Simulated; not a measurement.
# BH3 (singlet): PBE, r2SCAN, PBE0, B3LYP, CAM-B3LYP, wB97M-V, B2PLYP over vertical spin and charge gaps and displaced geometries, cc-pVTZ

Aim: run BH3 (singlet) with these functionals over vertical spin and charge gaps and displaced geometries, and hold them against the top wave-function level at the same points.

Method: cc-pVTZ, all electrons in the functionals, frozen cores in the correlation of double hybrids and RPA; program: unnamed code, Gaussian basis.

Plan: PBE, r2SCAN, PBE0, B3LYP, CAM-B3LYP, wB97M-V, B2PLYP, at charge 0, singlet; charge 0, triplet; charge 1, doublet; displaced geometry v1; displaced geometry v2 (not every functional at every point).

16 further runs of the same task are left out: 4 for a known fault of the program, 4 that didn't finish, 8 set aside as unsound or not needed.

## (1) The system

The geometry is a PBE0/def2-TZVP stationary point (not a proven minimum).

4 atoms, charge 0, spin multiplicity 1.

Atoms are counted from 1 here; the program's logs count them from 0.

Bond lengths: B1–H2 1.193 Å, B1–H3 1.193 Å, B1–H4 1.193 Å. Angles: H2–B1–H3 120.0°, H2–B1–H4 120.0°, H3–B1–H4 120.0°.

No dispersion term is added; wB97M-V holds VV10 nonlocal correlation. B3LYP takes the VWN-RPA correlation.

The geometry shown and the zero of energy belong to the point charge 0, singlet. The yardstick, RCCSDT(Q), and other wave-function levels (R restricted, U unrestricted, valence and pair active spaces) come from earlier runs.

## (2) PBE, charge 0, singlet

File in.yaml:

```yaml
crystal:
  periodic: [false, false, false]
  atoms:
    - {symbol: B, position_ang: [0.000000, 0.000000, 0.000000]}
    - {symbol: H, position_ang: [1.193377, 0.014556, -0.000258]}
    - {symbol: H, position_ang: [-0.609294, 1.026213, -0.002837]}
    - {symbol: H, position_ang: [-0.584082, -1.040768, 0.003095]}
basis:
  gaussian: {orbitals: cc-pVTZ}
hamiltonian: {xc: {name: PBE}}
output: {orbitals: {seedname: orbitals}}
```

Started as:

```bash
$ dft run in.yaml --threads 1 --pin off --events-out ev --progress --plain --max-ram 2393MiB
```

Log:

```text
Functional definition: PBE
  name "PBE"
  cite "Perdew, Burke & Ernzerhof, Phys. Rev. Lett. 77, 3865 (1996) doi:10.1103/PhysRevLett.77.3865"
  parent pbe
  parameter kappa = 0.804
  parameter beta = 0.06672455060314922
  exchange = pbe_x(kappa = kappa, mu = beta*pi^2/3)
  correlation = pbe_c(beta = beta)
392 factors; their error is unknown
mean field evaluation 1: about -721.1004 eV, gradient 2.0e1 eV
mean field evaluation 2: about -721.5491 eV, gradient 1.7e1 eV
mean field evaluation 4: about -722.5434 eV, gradient 1.1e-1 eV
mean field evaluation 8: about -722.5310 eV, gradient 3.2e-1 eV
mean field -722.53112643 eV, -26.5525291471 hartree, gradient 2.9e-5 eV, S^2 0.000000; 0 other end points of the search recorded, 0 dependent functions left out
reference -722.53115697 eV, -26.5525302695 hartree; 4, 4 occupied and 68, 68 virtual orbitals, 392 factors
Total energy: -722.53115697 eV, -26.5525302695 hartree
```

It took 0.36 s on 1 thread of Arm Neoverse V2, shared host.

## (3) PBE, charge 0, triplet

in.yaml: that of step 2 with these lines changed.

```diff
@@ -9,2 +9,3 @@
   gaussian: {orbitals: cc-pVTZ}
+magnetization: {spin_polarized: true, initial_magnetization: 2}
 hamiltonian: {xc: {name: PBE}}
```

Launched as before.

Log, cut to the lines that bear on the results:

```text
Functional definition: PBE
  name "PBE"
  cite "Perdew, Burke & Ernzerhof, Phys. Rev. Lett. 77, 3865 (1996) doi:10.1103/PhysRevLett.77.3865"
  parent pbe
[...]
392 factors; their error is unknown
[...]
mean field -717.66081916 eV, -26.3735486561 hartree, gradient 7.1e-6 eV, S^2 2.003740; 5 other end points of the search recorded, 0 dependent functions left out
reference -717.66085491 eV, -26.3735499700 hartree; 5, 3 occupied and 67, 69 virtual orbitals, 392 factors
Total energy: -717.66085491 eV, -26.3735499700 hartree
```

Run time: 2.4 s. Hardware: 1 thread of Arm Neoverse V2, shared host.

From the report: ⟨S²⟩ of the determinant 2.004 (pure triplet: 2.00).

From charge 0, singlet: +112.3 kcal/mol.

## (4) PBE, charge 1, doublet

in.yaml: that of step 3 with these lines changed.

```diff
@@ -9,3 +9,4 @@
   gaussian: {orbitals: cc-pVTZ}
-magnetization: {spin_polarized: true, initial_magnetization: 2}
+total_charge: 1
+magnetization: {spin_polarized: true, initial_magnetization: 1}
 hamiltonian: {xc: {name: PBE}}
```

Launched as before.

Log, cut to the lines that bear on the results:

```text
Functional definition: PBE
  name "PBE"
  cite "Perdew, Burke & Ernzerhof, Phys. Rev. Lett. 77, 3865 (1996) doi:10.1103/PhysRevLett.77.3865"
  parent pbe
[...]
392 factors; their error is unknown
[...]
mean field -709.64694457 eV, -26.0790441970 hartree, gradient 9.7e-6 eV, S^2 0.753888; 4 other end points of the search recorded, 0 dependent functions left out
reference -709.64697416 eV, -26.0790452843 hartree; 4, 3 occupied and 68, 69 virtual orbitals, 392 factors
Total energy: -709.64697416 eV, -26.0790452843 hartree
```

It took 2 s on 1 thread of Arm Neoverse V2, shared host.

From the report: ⟨S²⟩ of the determinant 0.754 (pure doublet: 0.75).

From charge 0, singlet: +297.1 kcal/mol.

## (5) PBE, displaced geometry v1

File in.yaml:

```yaml
crystal:
  periodic: [false, false, false]
  atoms:
    - {symbol: B, position_ang: [0.000681, -0.000538, 0.006476]}
    - {symbol: H, position_ang: [1.193225, -0.002124, -0.004935]}
    - {symbol: H, position_ang: [-0.561482, 1.068843, -0.050128]}
    - {symbol: H, position_ang: [-0.639047, -1.060952, -0.014393]}
basis:
  gaussian: {orbitals: cc-pVTZ}
hamiltonian: {xc: {name: PBE}}
output: {orbitals: {seedname: orbitals}}
```

The command is unchanged.

Log, cut to the lines that bear on the results:

```text
Functional definition: PBE
  name "PBE"
  cite "Perdew, Burke & Ernzerhof, Phys. Rev. Lett. 77, 3865 (1996) doi:10.1103/PhysRevLett.77.3865"
  parent pbe
[...]
392 factors; their error is unknown
[...]
mean field -722.50513215 eV, -26.5515738751 hartree, gradient 9.4e-6 eV, S^2 0.000000; 0 other end points of the search recorded, 0 dependent functions left out
reference -722.50516263 eV, -26.5515749952 hartree; 4, 4 occupied and 68, 68 virtual orbitals, 392 factors
Total energy: -722.50516263 eV, -26.5515749952 hartree
```

Wall time 0.39 s (1 thread of Arm Neoverse V2, shared host).

From charge 0, singlet: +0.6 kcal/mol.

## (6) PBE, displaced geometry v2

File in.yaml:

```yaml
crystal:
  periodic: [false, false, false]
  atoms:
    - {symbol: B, position_ang: [0.018816, 0.006921, -0.002669]}
    - {symbol: H, position_ang: [1.047319, 0.029851, 0.008667]}
    - {symbol: H, position_ang: [-0.678731, 1.009084, -0.002093]}
    - {symbol: H, position_ang: [-0.570411, -1.113167, 0.022054]}
basis:
  gaussian: {orbitals: cc-pVTZ}
hamiltonian: {xc: {name: PBE}}
output: {orbitals: {seedname: orbitals}}
```

Launched as before.

Log, cut to the lines that bear on the results:

```text
Functional definition: PBE
  name "PBE"
  cite "Perdew, Burke & Ernzerhof, Phys. Rev. Lett. 77, 3865 (1996) doi:10.1103/PhysRevLett.77.3865"
  parent pbe
[...]
392 factors; their error is unknown
[...]
mean field -722.03522060 eV, -26.5343049441 hartree, gradient 2.8e-5 eV, S^2 0.000000; 0 other end points of the search recorded, 0 dependent functions left out
reference -722.03525123 eV, -26.5343060695 hartree; 4, 4 occupied and 68, 68 virtual orbitals, 392 factors
Total energy: -722.03525123 eV, -26.5343060695 hartree
```

Run time: 0.42 s. Hardware: 1 thread of Arm Neoverse V2, shared host.

From charge 0, singlet: +11.4 kcal/mol.

## (7) r2SCAN, charge 0, singlet

File in.yaml:

```yaml
crystal:
  periodic: [false, false, false]
  atoms:
    - {symbol: B, position_ang: [0.000000, 0.000000, 0.000000]}
    - {symbol: H, position_ang: [1.193377, 0.014556, -0.000258]}
    - {symbol: H, position_ang: [-0.609294, 1.026213, -0.002837]}
    - {symbol: H, position_ang: [-0.584082, -1.040768, 0.003095]}
basis:
  gaussian: {orbitals: cc-pVTZ}
hamiltonian: {xc: {name: r2SCAN}}
output: {forces: true}
```

Launched as before.

Log, cut to the lines that bear on the results:

```text
Functional definition: r2SCAN
  name "r2SCAN"
  cite "Furness, Kaplan, Ning, Perdew & Sun, J. Phys. Chem. Lett. 11, 8208 (2020) doi:10.1021/acs.jpclett.0c02405"
  cite "Furness, Kaplan, Ning, Perdew & Sun, J. Phys. Chem. Lett. 11, 9248 (2020) doi:10.1021/acs.jpclett.0c03077"
  parent r2scan
[...]
392 factors; their error is unknown
[...]
Total energy: -723.44638555 eV, -26.5861642994 hartree
Atom 0 at     0.000000     0.000000     0.000000 Å, force    -0.000026    -0.000000     0.000000 eV/Å
Atom 1 at     1.193377     0.014556    -0.000258 Å, force    -0.059637    -0.000727     0.000013 eV/Å
Atom 2 at    -0.609294     1.026213    -0.002837 Å, force     0.030461    -0.051269     0.000142 eV/Å
Atom 3 at    -0.584082    -1.040768     0.003095 Å, force     0.029202     0.051997    -0.000155 eV/Å
Dipole moment:    -0.000002    -0.000000     0.000000 e Å
```

It took 0.9 s on 1 thread of Arm Neoverse V2, shared host.

## (8) r2SCAN, charge 0, triplet

in.yaml: that of step 7 with these lines changed.

```diff
@@ -9,3 +9,3 @@
   gaussian: {orbitals: cc-pVTZ}
+magnetization: {spin_polarized: true, initial_magnetization: 2}
 hamiltonian: {xc: {name: r2SCAN}}
-output: {forces: true}
```

The command is unchanged.

Log, cut to the lines that bear on the results:

```text
Functional definition: r2SCAN
  name "r2SCAN"
  cite "Furness, Kaplan, Ning, Perdew & Sun, J. Phys. Chem. Lett. 11, 8208 (2020) doi:10.1021/acs.jpclett.0c02405"
  cite "Furness, Kaplan, Ning, Perdew & Sun, J. Phys. Chem. Lett. 11, 9248 (2020) doi:10.1021/acs.jpclett.0c03077"
  parent r2scan
[...]
392 factors; their error is unknown
[...]
mean field -718.54609485 eV, -26.4060819376 hartree, gradient 2.0e-5 eV, S^2 2.007962; 5 other end points of the search recorded, 0 dependent functions left out
reference -718.54610721 eV, -26.4060823919 hartree; 5, 3 occupied and 67, 69 virtual orbitals, 392 factors
Total energy: -718.54610721 eV, -26.4060823919 hartree
```

It took 5.5 s on 1 thread of Arm Neoverse V2, shared host.

From the report: ⟨S²⟩ of the determinant 2.008 (pure triplet: 2.00).

From charge 0, singlet: +113.0 kcal/mol.

## (9) r2SCAN, charge 1, doublet

in.yaml: that of step 8 with these lines changed.

```diff
@@ -9,3 +9,4 @@
   gaussian: {orbitals: cc-pVTZ}
-magnetization: {spin_polarized: true, initial_magnetization: 2}
+total_charge: 1
+magnetization: {spin_polarized: true, initial_magnetization: 1}
 hamiltonian: {xc: {name: r2SCAN}}
```

Same command.

Log, cut to the lines that bear on the results:

```text
Functional definition: r2SCAN
  name "r2SCAN"
  cite "Furness, Kaplan, Ning, Perdew & Sun, J. Phys. Chem. Lett. 11, 8208 (2020) doi:10.1021/acs.jpclett.0c02405"
  cite "Furness, Kaplan, Ning, Perdew & Sun, J. Phys. Chem. Lett. 11, 9248 (2020) doi:10.1021/acs.jpclett.0c03077"
  parent r2scan
[...]
392 factors; their error is unknown
[...]
mean field -710.50207703 eV, -26.1104697353 hartree, gradient 1.0e-5 eV, S^2 0.757851; 5 other end points of the search recorded, 0 dependent functions left out
reference -710.50208769 eV, -26.1104701269 hartree; 4, 3 occupied and 68, 69 virtual orbitals, 392 factors
Total energy: -710.50208769 eV, -26.1104701269 hartree
```

Run time: 5 s. Hardware: 1 thread of Arm Neoverse V2, shared host.

From the report: ⟨S²⟩ of the determinant 0.758 (pure doublet: 0.75).

From charge 0, singlet: +298.5 kcal/mol.

## (10) r2SCAN, displaced geometry v1

File in.yaml:

```yaml
crystal:
  periodic: [false, false, false]
  atoms:
    - {symbol: B, position_ang: [0.000681, -0.000538, 0.006476]}
    - {symbol: H, position_ang: [1.193225, -0.002124, -0.004935]}
    - {symbol: H, position_ang: [-0.561482, 1.068843, -0.050128]}
    - {symbol: H, position_ang: [-0.639047, -1.060952, -0.014393]}
basis:
  gaussian: {orbitals: cc-pVTZ}
hamiltonian: {xc: {name: r2SCAN}}
```

Launched as before.

Log, cut to the lines that bear on the results:

```text
Functional definition: r2SCAN
  name "r2SCAN"
  cite "Furness, Kaplan, Ning, Perdew & Sun, J. Phys. Chem. Lett. 11, 8208 (2020) doi:10.1021/acs.jpclett.0c02405"
  cite "Furness, Kaplan, Ning, Perdew & Sun, J. Phys. Chem. Lett. 11, 9248 (2020) doi:10.1021/acs.jpclett.0c03077"
  parent r2scan
[...]
392 factors; their error is unknown
[...]
mean field -723.40916247 eV, -26.5847963764 hartree, gradient 2.3e-5 eV, S^2 0.000000; 0 other end points of the search recorded, 0 dependent functions left out
reference -723.40917191 eV, -26.5847967233 hartree; 4, 4 occupied and 68, 68 virtual orbitals, 392 factors
Total energy: -723.40917191 eV, -26.5847967233 hartree
```

Run time: 0.75 s. Hardware: 1 thread of Arm Neoverse V2, shared host.

From charge 0, singlet: +0.9 kcal/mol.

## (11) r2SCAN, displaced geometry v2

File in.yaml:

```yaml
crystal:
  periodic: [false, false, false]
  atoms:
    - {symbol: B, position_ang: [0.018816, 0.006921, -0.002669]}
    - {symbol: H, position_ang: [1.047319, 0.029851, 0.008667]}
    - {symbol: H, position_ang: [-0.678731, 1.009084, -0.002093]}
    - {symbol: H, position_ang: [-0.570411, -1.113167, 0.022054]}
basis:
  gaussian: {orbitals: cc-pVTZ}
hamiltonian: {xc: {name: r2SCAN}}
output: {forces: true}
```

Launched as before.

Log, cut to the lines that bear on the results:

```text
Functional definition: r2SCAN
  name "r2SCAN"
  cite "Furness, Kaplan, Ning, Perdew & Sun, J. Phys. Chem. Lett. 11, 8208 (2020) doi:10.1021/acs.jpclett.0c02405"
  cite "Furness, Kaplan, Ning, Perdew & Sun, J. Phys. Chem. Lett. 11, 9248 (2020) doi:10.1021/acs.jpclett.0c03077"
  parent r2scan
[...]
392 factors; their error is unknown
[...]
Total energy: -722.96006457 eV, -26.5682923329 hartree
Atom 0 at     0.018816     0.006921    -0.002669 Å, force    -6.988490    -1.027702     0.110329 eV/Å
Atom 1 at     1.047319     0.029851     0.008667 Å, force     5.895853     0.265948     0.007909 eV/Å
Atom 2 at    -0.678731     1.009084    -0.002093 Å, force     0.456740    -0.516753    -0.046315 eV/Å
Atom 3 at    -0.570411    -1.113167     0.022054 Å, force     0.635898     1.278507    -0.071923 eV/Å
Dipole moment:     0.055014     0.018726    -0.005727 e Å
```

It took 0.9 s on 1 thread of Arm Neoverse V2, shared host.

From charge 0, singlet: +11.2 kcal/mol.

## (12) PBE0, charge 0, singlet

File in.yaml:

```yaml
crystal:
  periodic: [false, false, false]
  atoms:
    - {symbol: B, position_ang: [0.000000, 0.000000, 0.000000]}
    - {symbol: H, position_ang: [1.193377, 0.014556, -0.000258]}
    - {symbol: H, position_ang: [-0.609294, 1.026213, -0.002837]}
    - {symbol: H, position_ang: [-0.584082, -1.040768, 0.003095]}
basis:
  gaussian: {orbitals: cc-pVTZ}
hamiltonian: {xc: {name: PBE0}}
output: {forces: true, orbitals: {seedname: orbitals}}
```

Same command.

Log, cut to the lines that bear on the results:

```text
Functional definition: PBE0
  name "PBE0"
  cite "Adamo & Barone, J. Chem. Phys. 110, 6158 (1999) doi:10.1063/1.478522"
  cite "Perdew, Burke & Ernzerhof, Phys. Rev. Lett. 77, 3865 (1996) doi:10.1103/PhysRevLett.77.3865"
  parent pbe
[...]
392 factors; their error is unknown
[...]
mean field -722.89503802 eV, -26.5659026514 hartree, gradient 1.0e-5 eV, S^2 0.000000; 0 other end points of the search recorded, 0 dependent functions left out
[...]
Total energy: -722.89506107 eV, -26.5659034986 hartree
Atom 0 at     0.000000     0.000000     0.000000 Å, force     0.000024     0.000000    -0.000000 eV/Å
Atom 1 at     1.193377     0.014556    -0.000258 Å, force    -0.018497    -0.000226     0.000004 eV/Å
Atom 2 at    -0.609294     1.026213    -0.002837 Å, force     0.009432    -0.015896     0.000044 eV/Å
Atom 3 at    -0.584082    -1.040768     0.003095 Å, force     0.009041     0.016121    -0.000048 eV/Å
Dipole moment:    -0.000000    -0.000000     0.000000 e Å
```

It took 0.48 s on 1 thread of Arm Neoverse V2, shared host.

## (13) PBE0, charge 0, triplet

in.yaml: that of step 12 with these lines changed.

```diff
@@ -9,3 +9,4 @@
   gaussian: {orbitals: cc-pVTZ}
+magnetization: {spin_polarized: true, initial_magnetization: 2}
 hamiltonian: {xc: {name: PBE0}}
-output: {forces: true, orbitals: {seedname: orbitals}}
+output: {orbitals: {seedname: orbitals}}
```

Launched as before.

Log, cut to the lines that bear on the results:

```text
Functional definition: PBE0
  name "PBE0"
  cite "Adamo & Barone, J. Chem. Phys. 110, 6158 (1999) doi:10.1063/1.478522"
  cite "Perdew, Burke & Ernzerhof, Phys. Rev. Lett. 77, 3865 (1996) doi:10.1103/PhysRevLett.77.3865"
  parent pbe
[...]
392 factors; their error is unknown
[...]
mean field -717.81093596 eV, -26.3790653467 hartree, gradient 2.3e-6 eV, S^2 2.005131; 1 other end points of the search recorded, 0 dependent functions left out
reference -717.81096255 eV, -26.3790663239 hartree; 5, 3 occupied and 67, 69 virtual orbitals, 392 factors
Total energy: -717.81096255 eV, -26.3790663239 hartree
```

Run time: 1.8 s. Hardware: 1 thread of Arm Neoverse V2, shared host.

From the report: ⟨S²⟩ of the determinant 2.005 (pure triplet: 2.00).

From charge 0, singlet: +117.2 kcal/mol.

## (14) PBE0, charge 1, doublet

in.yaml: that of step 13 with these lines changed.

```diff
@@ -9,3 +9,4 @@
   gaussian: {orbitals: cc-pVTZ}
-magnetization: {spin_polarized: true, initial_magnetization: 2}
+total_charge: 1
+magnetization: {spin_polarized: true, initial_magnetization: 1}
 hamiltonian: {xc: {name: PBE0}}
```

Same command.

Log, cut to the lines that bear on the results:

```text
Functional definition: PBE0
  name "PBE0"
  cite "Adamo & Barone, J. Chem. Phys. 110, 6158 (1999) doi:10.1063/1.478522"
  cite "Perdew, Burke & Ernzerhof, Phys. Rev. Lett. 77, 3865 (1996) doi:10.1103/PhysRevLett.77.3865"
  parent pbe
[...]
392 factors; their error is unknown
[...]
mean field -709.86605050 eV, -26.0870961913 hartree, gradient 4.2e-6 eV, S^2 0.756585; 6 other end points of the search recorded, 0 dependent functions left out
reference -709.86607257 eV, -26.0870970024 hartree; 4, 3 occupied and 68, 69 virtual orbitals, 392 factors
Total energy: -709.86607257 eV, -26.0870970024 hartree
```

Run time: 3.1 s. Hardware: 1 thread of Arm Neoverse V2, shared host.

From the report: ⟨S²⟩ of the determinant 0.757 (pure doublet: 0.75).

From charge 0, singlet: +300.5 kcal/mol.

## (15) PBE0, displaced geometry v1

File in.yaml:

```yaml
crystal:
  periodic: [false, false, false]
  atoms:
    - {symbol: B, position_ang: [0.000681, -0.000538, 0.006476]}
    - {symbol: H, position_ang: [1.193225, -0.002124, -0.004935]}
    - {symbol: H, position_ang: [-0.561482, 1.068843, -0.050128]}
    - {symbol: H, position_ang: [-0.639047, -1.060952, -0.014393]}
basis:
  gaussian: {orbitals: cc-pVTZ}
hamiltonian: {xc: {name: PBE0}}
output: {orbitals: {seedname: orbitals}}
```

The command is unchanged.

Log, cut to the lines that bear on the results:

```text
Functional definition: PBE0
  name "PBE0"
  cite "Adamo & Barone, J. Chem. Phys. 110, 6158 (1999) doi:10.1063/1.478522"
  cite "Perdew, Burke & Ernzerhof, Phys. Rev. Lett. 77, 3865 (1996) doi:10.1103/PhysRevLett.77.3865"
  parent pbe
[...]
392 factors; their error is unknown
[...]
mean field -722.86013579 eV, -26.5646200182 hartree, gradient 2.3e-5 eV, S^2 0.000000; 0 other end points of the search recorded, 0 dependent functions left out
reference -722.86015882 eV, -26.5646208645 hartree; 4, 4 occupied and 68, 68 virtual orbitals, 392 factors
Total energy: -722.86015882 eV, -26.5646208645 hartree
```

Wall time 0.36 s (1 thread of Arm Neoverse V2, shared host).

From charge 0, singlet: +0.8 kcal/mol.

Orbitals, density, ELF and potential are computed afterwards from the orbital file.

Frontier orbitals at PBE0/cc-pVTZ, with the share of their density that lies nearest to each atom:

| orbital | energy (eV) | lies on |
| --- | --- | --- |
| HOMO-1 | -9.89 | H2, H4 about 37 % each; B1 22 % |
| HOMO | -9.84 | H3 50 %; B1 21 %; H4 17 % |
| LUMO | -1.97 | B1 55 %; H2, H3, H4 about 15 % each |

ELF in a plane through or near 4 of the atoms.

Values, 10 rows by 14 columns:
```
0.00 0.00 0.00 0.00 0.00 0.00 0.00 0.00 0.00 0.00 0.00 0.00 0.00 0.00
0.00 0.00 0.00 0.00 0.00 0.01 0.01 0.00 0.00 0.00 0.00 0.00 0.00 0.00
0.00 0.00 0.00 0.19 0.81 0.98 0.96 0.48 0.04 0.02 0.01 0.00 0.00 0.00
0.00 0.00 0.02 0.78 0.99 1.00 1.00 0.77 0.33 0.72 0.79 0.29 0.00 0.00
0.00 0.00 0.02 0.55 0.90 0.99 0.99 0.48 0.94 1.00 1.00 0.96 0.09 0.00
0.00 0.00 0.00 0.04 0.21 0.59 0.26 0.69 0.97 1.00 1.00 0.98 0.16 0.00
0.00 0.00 0.00 0.31 0.88 1.00 1.00 0.94 0.47 0.64 0.76 0.38 0.01 0.00
0.00 0.00 0.00 0.19 0.90 1.00 1.00 0.96 0.26 0.03 0.01 0.00 0.00 0.00
0.00 0.00 0.00 0.00 0.10 0.56 0.77 0.45 0.03 0.00 0.00 0.00 0.00 0.00
0.00 0.00 0.00 0.00 0.00 0.00 0.00 0.00 0.00 0.00 0.00 0.00 0.00 0.00
```
The map spans 7.7 Å across and 7.4 Å up, centred on the molecule. Atoms in the plane (x, y in Å): B1 (0.0, 0.0), H2 (-0.5, -1.1), H3 (-0.7, 1.0), H4 (1.2, 0.1).

log10 of the density (e/Å³) in the same plane.

Ten even steps from '0' (-4.0) to '9' (1.1):
```
0000000000000000000000000000
0000000000010000000000000000
0000000011111111000000000000
0000011122333322211100000000
0000112234444443322211100000
0000123345555554433322110000
0001223456777665554433221000
0001234456787766665544321100
0001234456778777777655432100
0001223456677998788765432100
0001123455677997777765432100
0000123456677777766654432100
0000123456778776655443321000
0000123345677766544433211000
0000112344566654433222100000
0000012234455544332211000000
0000001122333332211100000000
0000000011122211100000000000
0000000000111110000000000000
0000000000000000000000000000
```
The map spans 7.7 Å across and 7.4 Å up, centred on the molecule. Atoms in the plane (x, y in Å): B1 (0.0, 0.0), H2 (-0.5, -1.1), H3 (-0.7, 1.0), H4 (1.2, 0.1).

On the surface of density 0.002 e/bohr³ the electrostatic potential runs from -0.23 to 2.04 V.

[end of part 1 of 3]
